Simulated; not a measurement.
**AlCN+ (quartet): one geometry, many settings**

What do other methods and options give for AlCN+ (quartet) at this geometry, and how long do they take?

Method: the settings change from run to run; program: unnamed code, Gaussian basis.

27 further runs of the same task are left out: 12 for a known fault of the program, 4 that didn't finish, 11 set aside as unsound or not needed. Runs told in other sessions of the task aren't counted.

## Step 1: The system

The geometry is a PBE0/def2-TZVP stationary point (not a proven minimum) of the parent state, kept for this charge and spin.

3 atoms, charge 1, spin multiplicity 4.

Atoms are counted from 1 here; the program's logs count them from 0.

Bond lengths: Al1–N2 1.793 Å, N2–C3 1.178 Å. Angles: Al1–N2–C3 180.0°.

Coordinates:

```
Al    0.0000    0.0000    1.5877
N     0.0000    0.0000   -0.2049
C     0.0000    0.0000   -1.3827
```

## Step 2: BCCD on UHF/STO-3G

in.yaml

```yaml
crystal:
  periodic: [false, false, false]
  atoms:
    - {symbol: Al, position_ang: [0.000000, 0.000000, 1.587667]}
    - {symbol: N, position_ang: [0.000000, 0.000000, -0.204933]}
    - {symbol: C, position_ang: [0.000000, 0.000000, -1.382733]}
basis:
  gaussian: {orbitals: STO-3G}
total_charge: 1
magnetization: {spin_polarized: true, initial_magnetization: 3}
correlation: {method: bccd, electrons: outside_noble_gas}
output: {forces: true}
```

Started as:

```
$ dft run in.yaml --threads 1 --pin off --events-out ev --progress --plain --max-ram 2393MiB
```

The log of the run, shortened:

```text
Functional definition: HF
  name "HF"
  cite "Fock, Z. Phys. 61, 126 (1930) doi:10.1007/BF01340294"
  parent pbe
[...]
228 factors; integrals over basis functions are off by at most 3.0e-5 eV
[...]
mean field -8974.46433742 eV, -329.8054812897 hartree, gradient 9.7e-7 eV, S^2 4.153381; 8 other end points of the search recorded, 0 dependent functions left out
determinant -8974.46433742 eV, -329.8054812897 hartree, with singles and doubles -8978.12985436 eV, -329.9401865526 hartree
determinant -8971.79144120 eV, -329.7072541656 hartree, with singles and doubles -8974.82084589 eV, -329.8185827345 hartree
determinant -8971.77003184 eV, -329.7064673861 hartree, with singles and doubles -8975.19674830 eV, -329.8323968932 hartree
determinant -8971.64000310 eV, -329.7016889181 hartree, with singles and doubles -8974.68647864 eV, -329.8136448292 hartree
7 core orbitals not correlated: weight in the atoms' cores, before any rotation towards them, 1.000 or more for the frozen orbitals, at most 0.000 for the correlated occupied ones
reference -8974.46433742 eV, -329.8054812897 hartree; 7, 4 occupied and 5, 8 virtual orbitals, 228 factors
second order -2.58617637 eV of doubles, -0.00000000 eV of singles
cycle   1  -3.64502059 eV  change    2.0e-2 eV  update   3.1e-2
[...]
cycle  14  -3.63191853 eV  change    2.5e-7 eV  update   5.5e-7
WARN: the results are in doubt because among natural orbitals full CI differs from the method by -0.103 eV
[...]
Total energy: -8978.09625594 eV, -329.9389518337 hartree
Atom 0 at     0.000000     0.000000     1.587667 Å, force     0.000000     0.000000    -0.344778 eV/Å
Atom 1 at     0.000000     0.000000    -0.204933 Å, force     0.000000     0.000000     6.684232 eV/Å
Atom 2 at     0.000000     0.000000    -1.382733 Å, force     0.000000     0.000000    -6.339454 eV/Å
Dipole moment:    -0.000000    -0.000000     0.367470 e Å
In doubt: among natural orbitals full CI differs from the method by -0.103 eV
```

Wall time 1.9 s (1 thread of Arm Neoverse V1, shared host).

From the report: ⟨S²⟩ of the determinant 4.153 (pure quartet: 3.75); correlation -3.6319 eV; largest double amplitude 0.09. Mind the lines of doubt at the end of the log.

## Step 3: MP2 on UHF/cc-pVDZ

Edit in.yaml of step 2 so:

```diff
@@ -7,6 +7,6 @@
 basis:
-  gaussian: {orbitals: STO-3G}
+  gaussian: {orbitals: cc-pVDZ, fitting: {mean_field: def2-universal-jkfit}, point_charges: [{charge: -1.00, position_ang: [4.290, 0.285, -0.220]}]}
 total_charge: 1
 magnetization: {spin_polarized: true, initial_magnetization: 3}
-correlation: {method: bccd, electrons: outside_noble_gas}
+correlation: {method: mp2, electrons: valence}
 output: {forces: true}
```

Same command.

The log of the run, shortened:

```text
Functional definition: HF
  name "HF"
  cite "Fock, Z. Phys. 61, 126 (1930) doi:10.1007/BF01340294"
  parent pbe
[...]
280 factors; integrals over basis functions are off by at most 5.0e-2 eV
[...]
mean field -9086.98646070 eV, -333.9405930502 hartree, gradient 1.5e-6 eV, S^2 4.096781; 8 other end points of the search recorded, 0 dependent functions left out
7 core orbitals not correlated: weight in the atoms' cores, before any rotation towards them, 1.000 or more for the frozen orbitals, at most 0.000 for the correlated occupied ones
reference -9086.98646070 eV, -333.9405930502 hartree; 7, 4 occupied and 32, 35 virtual orbitals, 280 factors
second order -6.30883866 eV of doubles, -0.00000000 eV of singles
[...]
Total energy: -9093.29529936 eV, -334.1724385947 hartree
Atom 0 at     0.000000     0.000000     1.587667 Å, force     0.561409     0.037296     0.550598 eV/Å
Atom 1 at     0.000000     0.000000    -0.204933 Å, force    -0.276107    -0.018343    -3.127290 eV/Å
Atom 2 at     0.000000     0.000000    -1.382733 Å, force     0.387033     0.025712     2.446001 eV/Å
Dipole moment:     0.178599     0.011865     0.044972 e Å
```

Wall time 2.3 s (1 thread of Arm Neoverse V1, shared host).

From the report: ⟨S²⟩ of the determinant 4.097 (pure quartet: 3.75).

## Step 4: CCSD/cc-pVDZ

in.yaml

```yaml
crystal:
  periodic: [false, false, false]
  atoms:
    - {symbol: Al, position_ang: [0.000000, 0.000000, 1.587667]}
    - {symbol: N, position_ang: [0.000000, 0.000000, -0.204933]}
    - {symbol: C, position_ang: [0.000000, 0.000000, -1.382733]}
basis:
  gaussian: {orbitals: cc-pVDZ}
total_charge: 1
magnetization: {spin_polarized: false, initial_magnetization: 3}
hamiltonian: {xc: {name: B3LYP}}
correlation: {method: ccsd, electrons: outside_noble_gas}
scf: {lower_state_search: off}
```

Launched as before.

The log of the run, shortened:

```text
Functional definition: B3LYP
  name "B3LYP"
  cite "Stephens, Devlin, Chabalowski & Frisch, J. Phys. Chem. 98, 11623 (1994) doi:10.1021/j100096a001"
  cite "Becke, Phys. Rev. A 38, 3098 (1988) doi:10.1103/PhysRevA.38.3098"
  cite "Lee, Yang & Parr, Phys. Rev. B 37, 785 (1988) doi:10.1103/PhysRevB.37.785"
  cite "Vosko, Wilk & Nusair, Can. J. Phys. 58, 1200 (1980) doi:10.1139/p80-159"
[...]
453 factors; integrals over basis functions are off by at most 9.7e-4 eV
[...]
mean field -9110.12447050 eV, -334.7908992268 hartree, gradient 3.7e-6 eV, S^2 3.750000; 0 other end points of the search recorded, 0 dependent functions left out
7 core orbitals not correlated: weight in the atoms' cores, before any rotation towards them, 1.000 or more for the frozen orbitals, at most 0.000 for the correlated occupied ones
reference -9082.67218685 eV, -333.7820464103 hartree; 7, 4 occupied and 32, 35 virtual orbitals, 453 factors
second order -7.76311557 eV of doubles, -0.44056336 eV of singles
cycle   1  -7.70475108 eV  change    5.0e-1 eV  update   9.6e-2
[...]
cycle  13  -8.16092041 eV  change   -1.3e-5 eV  update   3.9e-6
Total energy: -9090.83310725 eV, -334.0819547036 hartree
Checks for a lower state left out: stability, starts, cluster_reference, orbital_swaps, neighbouring_geometries, increment
```

Run time: 1.6 s. Hardware: 1 thread of Arm Neoverse V1, shared host.

From the report: correlation -8.1609 eV; T1 0.038; largest double amplitude 0.08. The orbitals are Kohn-Sham ones, so correlation energy and T1 don't compare with those on Hartree-Fock orbitals.

## Step 5: CCSD on ROHF/def2-SVP

Edit in.yaml of step 4 so:

```diff
@@ -7,7 +7,8 @@
 basis:
-  gaussian: {orbitals: cc-pVDZ}
+  gaussian: {orbitals: def2-SVP}
 total_charge: 1
 magnetization: {spin_polarized: false, initial_magnetization: 3}
-hamiltonian: {xc: {name: B3LYP}}
+hamiltonian: {pseudopotentials: {relativity: scalar}}
 correlation: {method: ccsd, electrons: outside_noble_gas}
 scf: {lower_state_search: off}
+output: {forces: true}
```

Same command.

The log of the run, shortened:

```text
Functional definition: HF
  name "HF"
  cite "Fock, Z. Phys. 61, 126 (1930) doi:10.1007/BF01340294"
  parent pbe
[...]
446 factors; integrals over basis functions are off by at most 9.5e-4 eV
[...]
mean field -9090.79392777 eV, -334.0805148841 hartree, gradient 1.5e-6 eV, S^2 3.750000; 0 other end points of the search recorded, 0 dependent functions left out
7 core orbitals not correlated: weight in the atoms' cores, before any rotation towards them, 1.000 or more for the frozen orbitals, at most 0.000 for the correlated occupied ones
reference -9090.79392777 eV, -334.0805148841 hartree; 7, 4 occupied and 32, 35 virtual orbitals, 446 factors
second order -7.33123324 eV of doubles, -0.13765692 eV of singles
cycle   1  -7.35919828 eV  change    1.2e-1 eV  update   9.3e-2
[...]
cycle  16  -7.81210771 eV  change   -7.5e-7 eV  update   4.3e-7
[...]
Total energy: -9098.60603548 eV, -334.3676045471 hartree
Relativity: scalar
Atom 0 at     0.000000     0.000000     1.587667 Å, force    -0.000000    -0.000000     0.806865 eV/Å
Atom 1 at     0.000000     0.000000    -0.204933 Å, force     0.000000    -0.000000    -0.166161 eV/Å
Atom 2 at     0.000000     0.000000    -1.382733 Å, force    -0.000000     0.000000    -0.640704 eV/Å
Dipole moment:    -0.000000     0.000000     0.133274 e Å
Checks for a lower state left out: starts, cluster_reference, orbital_swaps, neighbouring_geometries, increment
```

It took 2.8 s on 1 thread of Arm Neoverse V1, shared host.

From the report: correlation -7.8121 eV; T1 0.035; largest double amplitude 0.08.

## Step 6: BCCD(T)/cc-pVDZ

in.yaml

```yaml
crystal:
  periodic: [false, false, false]
  atoms:
    - {symbol: Al, position_ang: [0.000000, 0.000000, 1.587667]}
    - {symbol: N, position_ang: [0.000000, 0.000000, -0.204933]}
    - {symbol: C, position_ang: [0.000000, 0.000000, -1.382733]}
basis:
  gaussian: {orbitals: cc-pVDZ}
total_charge: 1
magnetization: {spin_polarized: true, initial_magnetization: 3}
hamiltonian: {xc: {name: PBE0}}
correlation: {method: bccd_t, electrons: outside_noble_gas}
accuracy: high
```

The command is unchanged.

The log of the run, shortened:

```text
Functional definition: PBE0
  name "PBE0"
  cite "Adamo & Barone, J. Chem. Phys. 110, 6158 (1999) doi:10.1063/1.478522"
  cite "Perdew, Burke & Ernzerhof, Phys. Rev. Lett. 77, 3865 (1996) doi:10.1103/PhysRevLett.77.3865"
  parent pbe
[...]
918 factors; integrals over basis functions are off by at most 2.9e-9 eV
[...]
mean field -9103.77547624 eV, -334.5575779910 hartree, gradient 2.8e-8 eV, S^2 3.792813; 2 other end points of the search recorded, 0 dependent functions left out
7 core orbitals not correlated: weight in the atoms' cores, before any rotation towards them, 1.000 or more for the frozen orbitals, at most 0.000 for the correlated occupied ones
reference -9083.18947524 eV, -333.8010564082 hartree; 7, 4 occupied and 32, 35 virtual orbitals, 918 factors
second order -7.43327945 eV of doubles, -0.23368147 eV of singles
cycle   1  -7.31011116 eV  change    3.5e-1 eV  update   8.7e-2
[...]
cycle  29  -7.67919469 eV  change  -7.5e-10 eV  update  7.3e-10
perturbative correction -0.35743010 eV, -0.0131353139 hartree
Total energy: -9091.22610004 eV, -334.0963969219 hartree
```

Run time: 12 s. Hardware: 1 thread of Arm Neoverse V1, shared host.

From the report: ⟨S²⟩ of the determinant 3.793 (pure quartet: 3.75); correlation -8.0366 eV; largest double amplitude 0.07.

## Step 7: CASSCF(7,6)/cc-pVDZ

in.yaml

```yaml
crystal:
  periodic: [false, false, false]
  atoms:
    - {symbol: Al, position_ang: [0.000000, 0.000000, 1.587667]}
    - {symbol: N, position_ang: [0.000000, 0.000000, -0.204933]}
    - {symbol: C, position_ang: [0.000000, 0.000000, -1.382733]}
basis:
  gaussian: {orbitals: cc-pVDZ}
total_charge: 1
magnetization: {spin_polarized: false, initial_magnetization: 3}
correlation: {active_space: {window: {electrons: 7, orbitals: 6}}}
scf: {lower_state_search: off}
```

The command is unchanged.

The log of the run:

```text
Functional definition: HF
  name "HF"
  cite "Fock, Z. Phys. 61, 126 (1930) doi:10.1007/BF01340294"
  parent pbe
  exchange = exact_x
  correlation = 0
these checks for a lower state are left out or cut short: stability, starts, cluster_reference, orbital_swaps, neighbouring_geometries, increment
453 factors; integrals over basis functions are off by at most 9.7e-4 eV
mean field evaluation 1: about -9075.4117 eV, gradient 4.9e1 eV
mean field evaluation 2: about -9075.4159 eV, gradient 4.9e1 eV
mean field evaluation 4: about -9082.9198 eV, gradient 3.9e0 eV
mean field evaluation 8: about -9083.1018 eV, gradient 4.2e-1 eV
mean field evaluation 16: about -9083.1163 eV, gradient 2.8e-6 eV
mean field -9083.11626618 eV, -333.7983660248 hartree, gradient 2.8e-6 eV, S^2 3.750000; 0 other end points of the search recorded, 0 dependent functions left out
reference -9083.11626618 eV, -333.7983660248 hartree; 14, 11 occupied and 32, 35 virtual orbitals, 453 factors
state -9084.03812448 eV, -333.8322436924 hartree
Total energy: -9084.03812448 eV, -333.8322436924 hartree
Checks for a lower state left out: stability, starts, cluster_reference, orbital_swaps, neighbouring_geometries, increment
```

It took 0.64 s on 1 thread of Arm Neoverse V1, shared host.

From the report: 90 determinants; active occupations 1.99, 1.92, 1.00, 1.00, 1.00, 0.08.

## Step 8: HF (ROHF)/cc-pVDZ

Edit in.yaml of step 7 so:

```diff
@@ -10,3 +10,4 @@
 magnetization: {spin_polarized: false, initial_magnetization: 3}
-correlation: {active_space: {window: {electrons: 7, orbitals: 6}}}
-scf: {lower_state_search: off}
+hamiltonian: {xc: hf}
+scf: {lower_state_search: light}
+output: {orbitals: {seedname: orbitals}}
```

Same command.

The log of the run, shortened:

```text
Functional definition: HF
  name "HF"
  cite "Fock, Z. Phys. 61, 126 (1930) doi:10.1007/BF01340294"
  parent pbe
[...]
453 factors; integrals over basis functions are off by at most 9.7e-4 eV
[...]
mean field -9083.11626618 eV, -333.7983660248 hartree, gradient 1.3e-5 eV, S^2 3.750000; 0 other end points of the search recorded, 0 dependent functions left out
reference -9083.11626618 eV, -333.7983660248 hartree; 14, 11 occupied and 32, 35 virtual orbitals, 453 factors
Total energy: -9083.11626618 eV, -333.7983660248 hartree
```

Run time: 1.2 s. Hardware: 1 thread of Arm Neoverse V1, shared host.

## Step 9: CCSDT(Q)/B/6-31G

in.yaml

```yaml
crystal:
  periodic: [false, false, false]
  atoms:
    - {symbol: Al, position_ang: [0.000000, 0.000000, 1.587667]}
    - {symbol: N, position_ang: [0.000000, 0.000000, -0.204933]}
    - {symbol: C, position_ang: [0.000000, 0.000000, -1.382733]}
basis:
  gaussian: {orbitals: 6-31G}
total_charge: 1
magnetization: {spin_polarized: true, initial_magnetization: 3}
hamiltonian: {xc: {name: PBE0}}
correlation: {method: ccsdt_q_b, electrons: outside_noble_gas}
```

Launched as before.

The log of the run, shortened:

```text
Functional definition: PBE0
  name "PBE0"
  cite "Adamo & Barone, J. Chem. Phys. 110, 6158 (1999) doi:10.1063/1.478522"
  cite "Perdew, Burke & Ernzerhof, Phys. Rev. Lett. 77, 3865 (1996) doi:10.1103/PhysRevLett.77.3865"
  parent pbe
[...]
668 factors; integrals over basis functions are off by at most 9.3e-8 eV
[...]
mean field -9102.32605065 eV, -334.5043125831 hartree, gradient 5.5e-6 eV, S^2 3.799185; 2 other end points of the search recorded, 0 dependent functions left out
7 core orbitals not correlated: weight in the atoms' cores, before any rotation towards them, 1.000 or more for the frozen orbitals, at most 0.000 for the correlated occupied ones
reference -9081.58548467 eV, -333.7421108419 hartree; 7, 4 occupied and 17, 20 virtual orbitals, 668 factors
second order -5.27768738 eV of doubles, -0.22458439 eV of singles
cycle   1  -5.12085309 eV  change    3.8e-1 eV  update   1.0e-1
[...]
cycle  18  -5.75646911 eV  change    5.0e-7 eV  update   5.0e-7
perturbative correction -0.03542254 eV, -0.0013017543 hartree
Total energy: -9087.37737632 eV, -333.9549589341 hartree
```

Wall time 11 s (1 thread of Arm Neoverse V1, shared host).

From the report: ⟨S²⟩ of the determinant 3.799 (pure quartet: 3.75); correlation -5.7919 eV; T1 0.028; largest double amplitude 0.09. The orbitals are Kohn-Sham ones, so correlation energy and T1 don't compare with those on Hartree-Fock orbitals.

## Step 10: BCCD(T) on UHF/cc-pVDZ

Edit in.yaml of step 9 so:

```diff
@@ -7,6 +7,5 @@
 basis:
-  gaussian: {orbitals: 6-31G}
+  gaussian: {orbitals: cc-pVDZ}
 total_charge: 1
 magnetization: {spin_polarized: true, initial_magnetization: 3}
-hamiltonian: {xc: {name: PBE0}}
-correlation: {method: ccsdt_q_b, electrons: outside_noble_gas}
+correlation: {method: bccd_t, electrons: outside_noble_gas, diis_vectors: 2}
```

Same command.

The log of the run, shortened:

```text
Functional definition: HF
  name "HF"
  cite "Fock, Z. Phys. 61, 126 (1930) doi:10.1007/BF01340294"
  parent pbe
[...]
453 factors; integrals over basis functions are off by at most 9.7e-4 eV
[...]
mean field -9083.76475028 eV, -333.8221973758 hartree, gradient 6.8e-6 eV, S^2 4.075896; 11 other end points of the search recorded, 0 dependent functions left out
determinant -9083.76475028 eV, -333.8221973758 hartree, with singles and doubles -9090.94562734 eV, -334.0860897404 hartree
determinant -9082.04357618 eV, -333.7589453944 hartree, with singles and doubles -9088.84889845 eV, -334.0090363751 hartree
determinant -9081.88522023 eV, -333.7531259204 hartree, with singles and doubles -9088.69841402 eV, -334.0035061743 hartree
determinant -9080.52845817 eV, -333.7032658343 hartree, with singles and doubles -9087.31343547 eV, -333.9526091512 hartree
determinant -9080.44392699 eV, -333.7001593709 hartree, with singles and doubles -9087.98449425 eV, -333.9772701067 hartree
7 core orbitals not correlated: weight in the atoms' cores, before any rotation towards them, 1.000 or more for the frozen orbitals, at most 0.000 for the correlated occupied ones
reference -9083.76475028 eV, -333.8221973758 hartree; 7, 4 occupied and 32, 35 virtual orbitals, 453 factors
second order -6.34364318 eV of doubles, -0.00000000 eV of singles
cycle   1  -7.13959889 eV  change    4.1e-2 eV  update   2.4e-2
[...]
cycle  23  -7.15641536 eV  change   -8.2e-7 eV  update   2.9e-6
perturbative correction -0.35696752 eV, -0.0131183142 hartree
Total energy: -9091.27813315 eV, -334.0983091037 hartree
```

Wall time 10 s (1 thread of Arm Neoverse V1, shared host).

From the report: ⟨S²⟩ of the determinant 4.076 (pure quartet: 3.75); correlation -7.5134 eV; largest double amplitude 0.07.

## Step 11: The runs in one table

Where basis and cores are those of an earlier UCCSDT(Q)/cc-pVDZ run (-9091.3456 eV), and the records show the same count of frozen orbitals and kind of state, the miss against it is given; a blank cell means that this couldn't be shown. † marks a result that the program doubts.

```csv
level,correlated,functions,energy (eV),from UCCSDT(Q) (meV),time
BCCD on UHF/STO-3G †,outside noble gas,19,-8978.0963,,1.9 s
MP2 on UHF/cc-pVDZ (beside a point charge),valence,46,-9093.2953,,2.3 s
CCSD/cc-pVDZ (on B3LYP orbitals),outside noble gas,46,-9090.8331,512.5,1.6 s
CCSD on ROHF/def2-SVP (relativity set),outside noble gas,46,-9098.6060,,2.8 s
BCCD(T)/cc-pVDZ (on PBE0 orbitals),outside noble gas,46,-9091.2261,119.5,12 s
"CASSCF(7,6)/cc-pVDZ",,46,-9084.0381,7307.5,0.64 s
HF (ROHF)/cc-pVDZ,,46,-9083.1163,8229.4,1.2 s
CCSDT(Q)/B/6-31G (on PBE0 orbitals),outside noble gas,31,-9087.3774,,11 s
BCCD(T) on UHF/cc-pVDZ,outside noble gas,46,-9091.2781,67.5,10 s
```

## Step 12: What came out

| quantity | value |
| --- | --- |
| runs | 9 |
| quickest | CASSCF(7,6)/cc-pVDZ, 0.64 s |
| slowest | BCCD(T)/cc-pVDZ (on PBE0 orbitals), 12 s |

In words: Total energies in different bases, with other cores or another treatment of relativity can't be set against each other. BCCD(T)/cc-pVDZ (on PBE0 orbitals) took 19 times as long as CASSCF(7,6)/cc-pVDZ; the jobs differ in more than the method. Among the correlated runs with a miss given, it spans +68 to +513 meV. Hartree-Fock, CASSCF and CASCI lack dynamic correlation by design. Cores frozen from Kohn-Sham orbitals shift the total energy.
